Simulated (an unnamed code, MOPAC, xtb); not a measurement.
Diatomic SH, multiplicity 2 (the spin of the measured ground state).

Constants: fifth-degree fit in 1/R to seven points, most abundant isotopes. Runs in def2 and cc sets follow the lowest solution found near the PBE0 minimum.

The values were computed with the unnamed code with Gaussian orbitals; MOPAC for AM1, PM3, PM6, PM7 (differences of heats of formation); xtb for the GFN methods. Values without a source in brackets are computed. The GFN methods have no spin term and hold the electronic entropy of 300 K.

```
level                                          r_e (Å)  ω_e (cm⁻¹)  B_e (cm⁻¹)  ω_e x_e (cm⁻¹)  D_e (eV)  dipole (D)
---------------------------------------------  -------  ----------  ----------  --------------  --------  ----------
AM1                                              1.316        2040        9.96             -29         -           -
PM3                                              1.297        1745        10.3             -49         -           -
PM6                                              1.341        2718        9.59              31         -           -
PM7                                              1.332        2553        9.72              25         -           -
GFN1-xTB                                         1.328        2650        9.78              32         -           -
GFN2-xTB                                         1.330        2461        9.75              54         -           -
SVWN5/def2-TZVPP                                 1.358        2608        9.36              45      4.32        0.89
PBE/def2-TZVPP                                   1.356        2613        9.38              46      3.81        0.84
r2SCAN/def2-TZVPP                                1.345        2691        9.54              45      3.84        0.88
B97M-V/def2-TZVPP                                1.341        2712        9.60              47      3.88        0.85
B3LYP/def2-TZVPP                                 1.346        2667        9.52              45      3.82        0.84
PBE0/def2-TZVPP                                  1.345        2707        9.54              44      3.76        0.87
BHLYP/def2-TZVPP                                 1.335        2767        9.68              44      3.72        0.87
CAM-B3LYP/def2-TZVPP                             1.342        2713        9.58              44      3.81        0.87
wB97X-V/def2-TZVPP                               1.342        2744        9.58              42      3.85        0.89
wB97M-V/def2-TZVPP                               1.341        2715        9.59              43      3.85        0.83
B2PLYP/def2-TZVPP                                1.341        2715        9.60              45      3.75           -
CCSD/aug-cc-pV(T+d)Z                             1.341        2714        9.59              48         -           -
CCSD/def2-TZVPP                                  1.339        2725        9.62              48      3.64           -
CCSD/aug-cc-pV(Q+d)Z                             1.340        2723        9.61              48         -           -
CCSD/def2-QZVPP                                  1.340        2725        9.61              47      3.71           -
CCSD/aug-cc-pV(5+d)Z                             1.340        2724        9.62              47         -           -
CCSD(T)/aug-cc-pV(T+d)Z                          1.343        2693        9.56              49         -           -
CCSD(T)/def2-TZVPP                               1.341        2705        9.59              49      3.68           -
CCSD(T)/aug-cc-pV(Q+d)Z                          1.343        2700        9.57              49         -           -
CCSD(T)/def2-QZVPP                               1.342        2703        9.58              49      3.75           -
CCSD(T)/aug-cc-pV(5+d)Z                          1.342        2701        9.58              48         -           -
CCSD(T)/CBS(def2-TZVPP, def2-QZVPP)              1.343        2698        9.56              48         -           -
CCSD(T)/CBS(aug-cc-pV(Q+d)Z, aug-cc-pV(5+d)Z)    1.342        2702        9.58              48         -           -
```

D_e counts from each atom's lowest state at the same level, without counterpoise or zero-point energy.

Cores are frozen in the correlated methods. CBS(a, b) extrapolates the correlation energy as X⁻³ and adds the Hartree–Fock energy of set b. The state reached by AM1, PM3, PM6, PM7 isn't checked; PM7 holds dispersion and hydrogen-bond terms.

Measured for the ground state: r_e 1.3409 Å [Huber and Herzberg (1979), NIST Chemistry WebBook]. ω_e 2696.2 cm-1, ω_e x_e 48.742 cm-1, B_e 9.6002 cm-1, α_e 0.2799 cm-1 [Irikura, J. Phys. Chem. Ref. Data 36, 389 (2007)]. D_0 3.626 ± 0.003 eV (a handbook's tabulated 298 K bond energy less 3RT/2; such tables hold older values) [Luo, bond dissociation energies, CRC Handbook]. dipole 0.758 D [compilation of Liu, Meijer and Pérez-Ríos].
